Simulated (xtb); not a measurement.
xtb input (GFN1-xTB) for NO⁻, run spin-restricted with no unpaired electrons (the ground state of NO⁻ is a triplet):

```bash
xtb mol.xyz --gfn 1 --sp --chrg -1 --uhf 0
```
mol.xyz:
```
2

N     -0.00000000    -0.00000000    -0.67156643
O      0.00000000     0.00000000     0.58762062
```

Output:

```
-----------------------------------------------------------
     |                   =====================                   |
     |                           x T B                           |
     |                   =====================                   |
     |                         S. Grimme                         |
     |          Mulliken Center for Theoretical Chemistry        |
     |                    University of Bonn                     |
      -----------------------------------------------------------

   xtb is free software: you can redistribute it and/or modify it under
   the terms of the GNU Lesser General Public License as published by
   the Free Software Foundation, either version 3 of the License, or
   (at your option) any later version.

   xtb is distributed in the hope that it will be useful,
   but WITHOUT ANY WARRANTY; without even the implied warranty of
   MERCHANTABILITY or FITNESS FOR A PARTICULAR PURPOSE.  See the
   GNU Lesser General Public License for more details.

   Cite this work as:
   * C. Bannwarth, E. Caldeweyher, S. Ehlert, A. Hansen, P. Pracht,
     J. Seibert, S. Spicher, S. Grimme, WIREs Comput. Mol. Sci., 2020, 11,
     e01493. DOI: 10.1002/wcms.1493

   for GFN2-xTB:
   * C. Bannwarth, S. Ehlert and S. Grimme., J. Chem. Theory Comput., 2019,
     15, 1652-1671. DOI: 10.1021/acs.jctc.8b01176
   for GFN1-xTB:
   * S. Grimme, C. Bannwarth, P. Shushkov, J. Chem. Theory Comput., 2017,
     13, 1989-2009. DOI: 10.1021/acs.jctc.7b00118
   for GFN0-xTB:
   * P. Pracht, E. Caldeweyher, S. Ehlert, S. Grimme, ChemRxiv, 2019, preprint.
     DOI: 10.26434/chemrxiv.8326202.v1
   for GFN-FF:
   * S. Spicher and S. Grimme, Angew. Chem. Int. Ed., 2020, 59, 15665-15673.
     DOI: 10.1002/anie.202004239

   for ALPB and GBSA implicit solvation:
   * S. Ehlert, M. Stahn, S. Spicher, S. Grimme, J. Chem. Theory Comput.,
     2021, 17, 4250-4261. DOI: 10.1021/acs.jctc.1c00471

   for ddCOSMO and CPCM-X implicit solvation:
   * M. Stahn, S. Ehlert, S. Grimme, J. Phys. Chem. A,
     2023, XX, XXXX-XXXX. DOI: 10.1021/acs.jpca.3c04382

   for DFT-D4:
   * E. Caldeweyher, C. Bannwarth and S. Grimme, J. Chem. Phys., 2017,
     147, 034112. DOI: 10.1063/1.4993215
   * E. Caldeweyher, S. Ehlert, A. Hansen, H. Neugebauer, S. Spicher,
     C. Bannwarth and S. Grimme, J. Chem. Phys., 2019, 150, 154122.
     DOI: 10.1063/1.5090222
   * E. Caldeweyher, J.-M. Mewes, S. Ehlert and S. Grimme, Phys. Chem. Chem. Phys.
     2020, 22, 8499-8512. DOI: 10.1039/D0CP00502A

   for sTDA-xTB:
   * S. Grimme and C. Bannwarth, J. Chem. Phys., 2016, 145, 054103.
     DOI: 10.1063/1.4959605

   in the mass-spec context:
   * V. Asgeirsson, C. Bauer and S. Grimme, Chem. Sci., 2017, 8, 4879.
     DOI: 10.1039/c7sc00601b
   * J. Koopman and S. Grimme, ACS Omega 2019, 4, 12, 15120-15133.
     DOI: 10.1021/acsomega.9b02011

   for metadynamics refer to:
   * S. Grimme, J. Chem. Theory Comput., 2019, 155, 2847-2862
     DOI: 10.1021/acs.jctc.9b00143

   for SPH calculations refer to:
   * S. Spicher and S. Grimme, J. Chem. Theory Comput., 2021, 17, 1701-1714
     DOI: 10.1021/acs.jctc.0c01306

   for ONIOM refer to:
   * C. Plett, A. Katbashev, S. Ehlert, S. Grimme, M. Bursch,
     Phys. Chem. Chem. Phys., 2023, 25, 17860-17868. DOI: 10.1039/D3CP02178E

   for DIPRO refer to:
   * J. Kohn, N. Gildemeister, S. Grimme, D. Fazzi, A. Hansen,
     J. Chem. Phys., 2023, just accepted.

   for PTB refer to:
   * S. Grimme, M. Mueller, A. Hansen, J. Chem. Phys., 2023, 158, 124111.
     DOI: 10.1063/5.0137838

   with help from (in alphabetical order)
   P. Atkinson, C. Bannwarth, F. Bohle, G. Brandenburg, E. Caldeweyher
   M. Checinski, S. Dohm, S. Ehlert, S. Ehrlich, I. Gerasimov, C. Hölzer
   A. Katbashev, J. Kohn, J. Koopman, C. Lavigne, S. Lehtola, F. März, M. Müller,
   F. Musil, H. Neugebauer, J. Pisarek, C. Plett, P. Pracht, F. Pultar,
   J. Seibert, P. Shushkov, S. Spicher, M. Stahn, M. Steiner, T. Strunk,
   J. Stückrath, T. Rose, and J. Unsleber

   ID    Z sym.   atoms
    1    7 N      1
    2    8 O      2

           -------------------------------------------------
          |                Calculation Setup                |
           -------------------------------------------------

           -------------------------------------------------
          |                 G F N 1 - x T B                 |
           -------------------------------------------------

        Reference                      10.1021/acs.jctc.7b00118
      * Hamiltonian:
        H0-scaling (s, p, d)           1.850000    2.250000    2.000000
        zeta-weighting                 0.000000
      * Dispersion:
        s8                             2.400000
        a1                             0.630000
        a2                             5.000000
        s9                             0.000000
      * Repulsion:
        kExp                           1.500000
        rExp                           1.000000
      * Coulomb:
        alpha                          2.000000
        third order                    atomic
        anisotropic                    false
      * Halogen bond correction:
        rad-scale                      1.300000
        damping                        0.440000

          ...................................................
          :                      SETUP                      :
          :.................................................:
          :  # basis functions                   8          :
          :  # atomic orbitals                   8          :
          :  # shells                            4          :
          :  # electrons                        12          :
          :  # halogen bonds                     0          :
          :  max. iterations                   250          :
          :  Hamiltonian                  GFN1-xTB          :
          :  restarted?                      false          :
          :  GBSA solvation                  false          :
          :  PC potential                    false          :
          :  electronic temp.          300.0000000     K    :
          :  accuracy                    1.0000000          :
          :  -> integral cutoff          0.2500000E+02      :
          :  -> integral neglect         0.1000000E-07      :
          :  -> SCF convergence          0.1000000E-05 Eh   :
          :  -> wf. convergence          0.2000000E-04 e    :
          :  Broyden damping             0.4000000          :
          :  net charge                         -1          :
          :  unpaired electrons                  0          :
          ...................................................

 iter      E             dE          RMSdq      gap      omega  full diag
   1     -7.9212397 -0.792124E+01  0.639E+00    0.00       0.0  T
   2     -7.9363935 -0.151538E-01  0.363E+00    0.00       1.0  T
   3     -7.9369068 -0.513268E-03  0.177E+00    0.00       1.0  T
   4     -7.9372178 -0.311063E-03  0.640E-02    0.00       1.1  T
   5     -7.9372249 -0.704015E-05  0.282E-03    0.00      25.1  T
   6     -7.9372249 -0.110470E-07  0.647E-04    0.00     109.3  T
   7     -7.9372249 -0.401856E-09  0.428E-06    0.00   16505.5  T
   8     -7.9372249 -0.275335E-13  0.443E-11    0.00  100000.0  T

   *** convergence criteria satisfied after 8 iterations ***

         #    Occupation            Energy/Eh            Energy/eV
      -------------------------------------------------------------
         1        2.0000           -0.4629304             -12.5970
         2        2.0000           -0.3272096              -8.9038
         3        2.0000           -0.2145713              -5.8388
         4        2.0000           -0.2145713              -5.8388
         5        2.0000           -0.1823356              -4.9616
         6        1.0000            0.0109235               0.2972 (HOMO)
         7        1.0000            0.0109235               0.2972 (LUMO)
         8                          0.6332729              17.2322
      -------------------------------------------------------------
                  HL-Gap            0.0000000 Eh            0.0000 eV
             Fermi-level            0.0109235 Eh            0.2972 eV

 SCC (total)                   0 d,  0 h,  0 min,  0.002 sec
 SCC setup                      ...        0 min,  0.000 sec (  5.820%)
 Dispersion                     ...        0 min,  0.000 sec (  2.292%)
 classical contributions        ...        0 min,  0.000 sec (  1.426%)
 integral evaluation            ...        0 min,  0.000 sec ( 18.487%)
 iterations                     ...        0 min,  0.001 sec ( 47.493%)
 molecular gradient             ...        0 min,  0.000 sec ( 15.250%)
 printout                       ...        0 min,  0.000 sec (  8.451%)

         :::::::::::::::::::::::::::::::::::::::::::::::::::::
         ::                     SUMMARY                     ::
         :::::::::::::::::::::::::::::::::::::::::::::::::::::
         :: total energy              -7.924438601115 Eh    ::
         :: gradient norm              0.066479801697 Eh/a0 ::
         :: HOMO-LUMO gap              0.000000000000 eV    ::
         ::.................................................::
         :: SCC energy                -7.937224889948 Eh    ::
         :: -> electrostatic           0.227163475867 Eh    ::
         :: repulsion energy           0.012911185740 Eh    ::
         :: dispersion energy         -0.000124896908 Eh    ::
         :: halogen bond corr.         0.000000000000 Eh    ::
         :: add. restraining           0.000000000000 Eh    ::
         :: total charge              -1.000000000000 e     ::
         :::::::::::::::::::::::::::::::::::::::::::::::::::::

           -------------------------------------------------
          |                Property Printout                |
           -------------------------------------------------

    * Orbital Energies and Occupations

         #    Occupation            Energy/Eh            Energy/eV
      -------------------------------------------------------------
         1        2.0000           -0.4629304             -12.5970
         2        2.0000           -0.3272096              -8.9038
         3        2.0000           -0.2145713              -5.8388
         4        2.0000           -0.2145713              -5.8388
         5        2.0000           -0.1823356              -4.9616
         6        1.0000            0.0109235               0.2972 (HOMO)
         7        1.0000            0.0109235               0.2972 (LUMO)
         8                          0.6332729              17.2322
      -------------------------------------------------------------
                  HL-Gap            0.0000000 Eh            0.0000 eV
             Fermi-level            0.0109235 Eh            0.2972 eV

  Mulliken/CM5 charges         n(s)   n(p)   n(d)
     1N    -0.43558 -0.47890   1.754  3.681  0.000
     2O    -0.56442 -0.52110   1.796  4.769  0.000

Wiberg/Mayer (AO) data.
largest (>0.10) Wiberg bond orders for each atom

 ---------------------------------------------------------------------------
     #   Z sym  total        # sym  WBO       # sym  WBO       # sym  WBO
 ---------------------------------------------------------------------------
     1   7 N    1.388 --     2 O    1.388
     2   8 O    1.388 --     1 N    1.388
 ---------------------------------------------------------------------------

Topologies differ in total number of bonds
Writing topology from bond orders to xtbtopo.mol

 dipole moment from electron density (au)
     X       Y       Z
   0.0000   0.0000   0.1011  total (Debye):    0.257

           -------------------------------------------------
          | TOTAL ENERGY               -7.924438601115 Eh   |
          | GRADIENT NORM               0.066479801697 Eh/α |
Note: The following floating-point exceptions are signalling: IEEE_DENORMAL
normal termination of xtb
          | HOMO-LUMO GAP               0.000000000000 eV   |
           -------------------------------------------------

------------------------------------------------------------------------
------------------------------------------------------------------------
 total:
 SCF:
```
